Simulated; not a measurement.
# SiHO (doublet): correlated methods under varied settings

Aim: run SiHO (doublet) at one geometry under a spread of methods and options, and see what each costs and gives.

Computed with an electronic-structure code, Gaussian basis. Level: the settings change from run to run.

30 further runs of the same task are left out: 9 for a known fault of the program, 6 that didn't finish, 15 set aside as unsound or not needed.

### Step 1. The geometry

The geometry is a PBE0/def2-TZVP stationary point (not a proven minimum).

3 atoms, charge 0, spin multiplicity 2.

Atoms are counted from 1 here; the program's logs count them from 0.

Bond lengths: Si1–O2 1.523 Å, Si1–H3 1.528 Å. Angles: O2–Si1–H3 118.9°.

### Step 2. CASCI(5,3)/cc-pVDZ

File in.yaml:

```yaml
crystal:
  periodic: [false, false, false]
  atoms:
    - {symbol: Si, position_ang: [0.000000, -0.101589, 0.514766]}
    - {symbol: O, position_ang: [0.000000, 0.107669, -0.993765]}
    - {symbol: H, position_ang: [0.000000, 1.121646, 1.430812]}
basis:
  gaussian: {orbitals: cc-pVDZ}
magnetization: {spin_polarized: false, initial_magnetization: 1}
correlation: {active_space: {window: {electrons: 5, orbitals: 3}, fixed_orbitals: true}}
```

The run is started by

```
$ dft run in.yaml --threads 1 --pin off --events-out ev --progress --plain --max-ram 2393MiB
```

The program printed:

```text
Functional definition: HF
  name "HF"
  cite "Fock, Z. Phys. 61, 126 (1930) doi:10.1007/BF01340294"
  parent pbe
  exchange = exact_x
  correlation = 0
357 factors; integrals over basis functions are off by at most 1.0e-3 eV
mean field evaluation 1: about -9908.7847 eV, gradient 4.3e1 eV
mean field evaluation 2: about -9908.8143 eV, gradient 4.3e1 eV
mean field evaluation 4: about -9913.2443 eV, gradient 5.0e0 eV
mean field evaluation 8: about -9913.3846 eV, gradient 7.8e-1 eV
mean field evaluation 16: about -9913.4011 eV, gradient 1.1e-6 eV
mean field evaluation 32: about -9913.4011 eV, gradient 5.7e-4 eV
mean field evaluation 64: about -9913.3941 eV, gradient 6.5e-1 eV
mean field -9913.40110367 eV, -364.3107710152 hartree, gradient 1.1e-6 eV, S^2 0.750000; 5 other end points of the search recorded, 0 dependent functions left out
reference -9913.40110367 eV, -364.3107710152 hartree; 12, 11 occupied and 25, 26 virtual orbitals, 357 factors
state -9913.40110367 eV, -364.3107710152 hartree
Total energy: -9913.40110367 eV, -364.3107710152 hartree
```

Run time: 0.36 s. Hardware: 1 thread of Intel Xeon 6975P-C, shared host.

From the report: 2 determinants; active occupations 2.00, 2.00, 1.00. With so small a space the active step adds no correlation: the energy is the mean field's.

### Step 3. CASSCF(3,3)/cc-pVDZ

Changes to in.yaml since step 2:

```diff
@@ -9,2 +9,2 @@
 magnetization: {spin_polarized: false, initial_magnetization: 1}
-correlation: {active_space: {window: {electrons: 5, orbitals: 3}, fixed_orbitals: true}}
+correlation: {active_space: {window: {electrons: 3, orbitals: 3}}}
```

Launched as before.

The program printed:

```text
Functional definition: HF
  name "HF"
  cite "Fock, Z. Phys. 61, 126 (1930) doi:10.1007/BF01340294"
  parent pbe
  exchange = exact_x
  correlation = 0
357 factors; integrals over basis functions are off by at most 1.0e-3 eV
mean field evaluation 1: about -9908.7847 eV, gradient 4.3e1 eV
mean field evaluation 2: about -9908.8143 eV, gradient 4.3e1 eV
mean field evaluation 4: about -9913.2443 eV, gradient 5.0e0 eV
mean field evaluation 8: about -9913.3846 eV, gradient 7.8e-1 eV
mean field evaluation 16: about -9913.4011 eV, gradient 1.1e-6 eV
mean field evaluation 32: about -9913.4011 eV, gradient 5.7e-4 eV
mean field evaluation 64: about -9913.3941 eV, gradient 6.5e-1 eV
mean field -9913.40110367 eV, -364.3107710152 hartree, gradient 1.1e-6 eV, S^2 0.750000; 5 other end points of the search recorded, 0 dependent functions left out
reference -9913.40110367 eV, -364.3107710152 hartree; 12, 11 occupied and 25, 26 virtual orbitals, 357 factors
state -9914.11277172 eV, -364.3369243338 hartree
Total energy: -9914.11277172 eV, -364.3369243338 hartree
```

It took 0.51 s on 1 thread of Intel Xeon 6975P-C, shared host.

From the report: 9 determinants; active occupations 1.93, 1.00, 0.07.

### Step 4. CASSCF(3,3)/cc-pVDZ

Changes to in.yaml since step 3:

```diff
@@ -9,2 +9,4 @@
 magnetization: {spin_polarized: false, initial_magnetization: 1}
+hamiltonian: {pseudopotentials: {relativity: scalar}}
 correlation: {active_space: {window: {electrons: 3, orbitals: 3}}}
+accuracy: high
```

Same command.

The program printed:

```text
Functional definition: HF
  name "HF"
  cite "Fock, Z. Phys. 61, 126 (1930) doi:10.1007/BF01340294"
  parent pbe
  exchange = exact_x
  correlation = 0
726 factors; integrals over basis functions are off by at most 3.6e-9 eV
mean field evaluation 1: about -9924.8998 eV, gradient 4.3e1 eV
mean field evaluation 2: about -9924.9107 eV, gradient 4.3e1 eV
mean field evaluation 4: about -9929.3424 eV, gradient 4.9e0 eV
mean field evaluation 8: about -9929.4866 eV, gradient 5.0e-1 eV
mean field evaluation 16: about -9929.4915 eV, gradient 9.6e-9 eV
mean field evaluation 32: about -9927.3407 eV, gradient 1.8e-1 eV
mean field evaluation 64: about -9928.8159 eV, gradient 2.3e0 eV
mean field -9929.49145186 eV, -364.9020804048 hartree, gradient 4.9e-8 eV, S^2 0.750000; 5 other end points of the search recorded, 0 dependent functions left out
reference -9929.49145186 eV, -364.9020804048 hartree; 12, 11 occupied and 25, 26 virtual orbitals, 726 factors
state -9930.20355666 eV, -364.9282497734 hartree
Total energy: -9930.20355666 eV, -364.9282497734 hartree
Relativity: scalar
```

Run time: 0.81 s. Hardware: 1 thread of Intel Xeon 6975P-C, shared host.

From the report: 9 determinants; active occupations 1.93, 1.00, 0.07.

### Step 5. CISD/cc-pVDZ

File in.yaml:

```yaml
crystal:
  periodic: [false, false, false]
  atoms:
    - {symbol: Si, position_ang: [0.000000, -0.101589, 0.514766]}
    - {symbol: O, position_ang: [0.000000, 0.107669, -0.993765]}
    - {symbol: H, position_ang: [0.000000, 1.121646, 1.430812]}
basis:
  gaussian: {orbitals: cc-pVDZ, fitting: {mean_field: def2-universal-jkfit}}
magnetization: {spin_polarized: false, initial_magnetization: 1}
correlation: {active_space: {ras: {orbitals: [5, 1, 25], electrons: 11, max_holes: 2, max_particles: 2}, fixed_orbitals: true}}
```

Launched as before.

The program printed:

```text
Functional definition: HF
  name "HF"
  cite "Fock, Z. Phys. 61, 126 (1930) doi:10.1007/BF01340294"
  parent pbe
  exchange = exact_x
  correlation = 0
223 factors; integrals over basis functions are off by at most 3.7e-1 eV
mean field evaluation 1: about -9908.8264 eV, gradient 4.3e1 eV
mean field evaluation 2: about -9904.8648 eV, gradient 6.0e1 eV
mean field evaluation 4: about -9913.3578 eV, gradient 1.2e0 eV
mean field evaluation 8: about -9913.4003 eV, gradient 1.5e-3 eV
mean field evaluation 16: about -9913.3932 eV, gradient 7.2e-1 eV
mean field evaluation 32: about -9913.3897 eV, gradient 1.4e0 eV
mean field -9913.40026041 eV, -364.3107400261 hartree, gradient 1.7e-6 eV, S^2 0.750000; 5 other end points of the search recorded, 0 dependent functions left out
reference -9913.40026041 eV, -364.3107400261 hartree; 12, 11 occupied and 25, 26 virtual orbitals, 223 factors
state -9920.63515579 eV, -364.5766175271 hartree
Total energy: -9920.63515579 eV, -364.5766175271 hartree
```

Wall time 1.1 s (1 thread of Intel Xeon 6975P-C, shared host).

From the report: 21,528 determinants.

### Step 6. CCSD(T)/cc-pVDZ

File in.yaml:

```yaml
crystal:
  periodic: [false, false, false]
  atoms:
    - {symbol: Si, position_ang: [0.000000, -0.101589, 0.514766]}
    - {symbol: O, position_ang: [0.000000, 0.107669, -0.993765]}
    - {symbol: H, position_ang: [0.000000, 1.121646, 1.430812]}
basis:
  gaussian: {orbitals: cc-pVDZ}
magnetization: {spin_polarized: false, initial_magnetization: 1}
hamiltonian: {xc: {name: B3LYP}}
correlation: {method: ccsd_t, electrons: outside_noble_gas, diis_vectors: 1}
```

Launched as before.

The program printed (excerpt; [...] marks lines left out):

```text
Functional definition: B3LYP
  name "B3LYP"
  cite "Stephens, Devlin, Chabalowski & Frisch, J. Phys. Chem. 98, 11623 (1994) doi:10.1021/j100096a001"
  cite "Becke, Phys. Rev. A 38, 3098 (1988) doi:10.1103/PhysRevA.38.3098"
  cite "Lee, Yang & Parr, Phys. Rev. B 37, 785 (1988) doi:10.1103/PhysRevB.37.785"
  cite "Vosko, Wilk & Nusair, Can. J. Phys. 58, 1200 (1980) doi:10.1139/p80-159"
[...]
357 factors; integrals over basis functions are off by at most 1.0e-3 eV
[...]
mean field -9939.63887655 eV, -365.2749913840 hartree, gradient 6.3e-6 eV, S^2 0.750000; 1 other end points of the search recorded, 0 dependent functions left out
[...]
6 core orbitals not correlated: weight in the atoms' cores, before any rotation towards them, 1.000 or more for the frozen orbitals, at most 0.000 for the correlated occupied ones
reference -9912.91686588 eV, -364.2929756045 hartree; 6, 5 occupied and 25, 26 virtual orbitals, 357 factors
second order -8.20450445 eV of doubles, -0.39858112 eV of singles
cycle   1  -7.62022272 eV  change    9.7e-1 eV  update   1.6e-1
[...]
cycle  20  -8.21777803 eV  change   -1.3e-5 eV  update   9.2e-6
perturbative correction -0.37486864 eV, -0.0137761685 hartree
Total energy: -9921.50951254 eV, -364.6087495453 hartree
```

Run time: 1.5 s. Hardware: 1 thread of Intel Xeon 6975P-C, shared host.

From the report: correlation -8.5926 eV; T1 0.018; largest double amplitude 0.07. The orbitals are Kohn-Sham ones, so correlation energy and T1 don't compare with those on Hartree-Fock orbitals.

### Step 7. CISD/aug-cc-pVDZ

File in.yaml:

```yaml
crystal:
  periodic: [false, false, false]
  atoms:
    - {symbol: Si, position_ang: [0.000000, -0.101589, 0.514766]}
    - {symbol: O, position_ang: [0.000000, 0.107669, -0.993765]}
    - {symbol: H, position_ang: [0.000000, 1.121646, 1.430812]}
basis:
  gaussian: {orbitals: aug-cc-pVDZ}
magnetization: {spin_polarized: false, initial_magnetization: 1}
hamiltonian: {pseudopotentials: {relativity: none}}
correlation: {active_space: {ras: {orbitals: [5, 1, 47], electrons: 11, max_holes: 2, max_particles: 2}, fixed_orbitals: true}}
```

The command is unchanged.

The program printed:

```text
Functional definition: HF
  name "HF"
  cite "Fock, Z. Phys. 61, 126 (1930) doi:10.1007/BF01340294"
  parent pbe
  exchange = exact_x
  correlation = 0
582 factors; integrals over basis functions are off by at most 7.6e-4 eV
mean field evaluation 1: about -9908.7895 eV, gradient 4.6e1 eV
mean field evaluation 2: about -9908.7903 eV, gradient 4.6e1 eV
mean field evaluation 4: about -9913.5853 eV, gradient 6.0e0 eV
mean field evaluation 8: about -9913.7795 eV, gradient 4.5e-1 eV
mean field evaluation 16: about -9913.0233 eV, gradient 3.0e0 eV
mean field evaluation 32: about -9911.7004 eV, gradient 1.0e0 eV
mean field -9913.78298737 eV, -364.3248049823 hartree, gradient 1.2e-6 eV, S^2 0.750000; 6 other end points of the search recorded, 0 dependent functions left out
reference -9913.78298737 eV, -364.3248049823 hartree; 12, 11 occupied and 47, 48 virtual orbitals, 582 factors
state -9921.36350671 eV, -364.6033839299 hartree
Total energy: -9921.36350671 eV, -364.6033839299 hartree
```

It took 4.2 s on 1 thread of Intel Xeon 6975P-C, shared host.

From the report: 75,578 determinants.

### Step 8. The runs in one table

Where basis and cores are those of an earlier RCCSDT(Q)/cc-pVDZ run (-9921.6202 eV), and the state is the same kind, the miss against it is given.

```
                               level         correlated  functions  energy (eV)  from RCCSDT(Q) (meV)    time
                  CASCI(5,3)/cc-pVDZ                            37   -9913.4011                8219.1  0.36 s
                 CASSCF(3,3)/cc-pVDZ                            37   -9914.1128                7507.5  0.51 s
CASSCF(3,3)/cc-pVDZ (relativity set)                            37   -9930.2036                        0.81 s
                        CISD/cc-pVDZ  outside noble gas         37   -9920.6352                 985.1   1.1 s
 CCSD(T)/cc-pVDZ (on B3LYP orbitals)  outside noble gas         37   -9921.5095                 110.7   1.5 s
                    CISD/aug-cc-pVDZ            valence         59   -9921.3635                         4.2 s
```

### Step 9. Summary of results

| quantity | value |
| --- | --- |
| runs | 6 |
| quickest | CASCI(5,3)/cc-pVDZ, 0.36 s |
| slowest | CISD/aug-cc-pVDZ, 4.2 s |

Total energies in different bases, with other cores or another treatment of relativity can't be set against each other. CISD/aug-cc-pVDZ took 12 times as long as CASCI(5,3)/cc-pVDZ; the jobs differ in more than the method. Among the correlated runs with a miss given, it spans +111 to +985 meV. Hartree-Fock, CASSCF and CASCI lack dynamic correlation by design. Cores frozen from Kohn-Sham orbitals shift the total energy.
